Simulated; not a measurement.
Grey tin (α-Sn) was calculated with RPBE (PAW).

Run with plane-wave cutoff 520 eV, 10×10×10 k mesh, Fermi–Dirac smearing 0.01 eV, scalar-relativistic PAW data made under PBE.

Computed at the level's own relaxed cell.

Problem. What does this level give for the width of the whole s-p valence band, bulk modulus B0, volume per atom and pressure derivative B′ of the bulk modulus?

Solution. 
- width of the whole s-p valence band = 9.97 eV
- bulk modulus B0 = 31.3 GPa
- volume per atom = 38.14 Å³/atom
- pressure derivative B′ of the bulk modulus = 4.9

The run finds no gap.

Measured, for comparison: bulk modulus 42.8 GPa (0 K value with the zero-point phonon effect removed; as tabulated in Mejia-Rodriguez and Trickey (2018), arXiv:1807.09216); equilibrium volume per atom 33.97 Å³/atom (static lattice: zero-point anharmonic expansion removed; as tabulated in Mejia-Rodriguez and Trickey (2018), arXiv:1807.09216). Computed (rounded) less measured: bulk modulus -27 %, equilibrium volume per atom +12.3 %.

Note: the volume is over a tenth larger than the measured one for the same diamond structure: RPBE overestimates it.

Spin–orbit coupling is not included; it splits the p-like bands at Γ, but opens no gap in unstrained cubic grey tin, where symmetry keeps the bands touching.

The computed numbers hold no vibrational or temperature effects.

The result took about 50 core-seconds (a rough figure).
